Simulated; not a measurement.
We consider rock-salt CaTe, described by PBEsol+SOC (plane waves, PAW).

Numerical settings: plane-wave cutoff 520 eV, 10×10×10 k mesh, Fermi–Dirac smearing 0.01 eV, PAW data made under PBE.

Computed points:

```json
[
 {"V (Å³/atom)": "29.277", "E − E_lowest (meV/atom)": "15.73"},
 {"V (Å³/atom)": "29.900", "E − E_lowest (meV/atom)": "6.75"},
 {"V (Å³/atom)": "30.523", "E − E_lowest (meV/atom)": "1.63"},
 {"V (Å³/atom)": "31.146", "E − E_lowest (meV/atom)": "0.00"},
 {"V (Å³/atom)": "31.769", "E − E_lowest (meV/atom)": "1.51"},
 {"V (Å³/atom)": "32.391", "E − E_lowest (meV/atom)": "5.86"},
 {"V (Å³/atom)": "33.014", "E − E_lowest (meV/atom)": "12.78"}
]
```

Question: What bulk modulus B0 and pressure derivative B′ does a third-order Birch–Murnaghan fit give?

Answer: V0 = 31.147 Å³/atom, B0 = 40.4 GPa, B′ = 4.1 (fit to the energies at full precision).

Measured, for comparison: bulk modulus 41.8 GPa (temperature not stated, not corrected to a static lattice; as tabulated in Roshan et al. (2021), arXiv:2110.13857); equilibrium volume per atom 31.98 Å³/atom (room temperature, not corrected to a static lattice; as tabulated in Lucero et al. (2012), arXiv:1111.4515). Computed (rounded) less measured: bulk modulus -3 %, equilibrium volume per atom -2.6 %.

Computing time: around 5 core-minutes (rough).
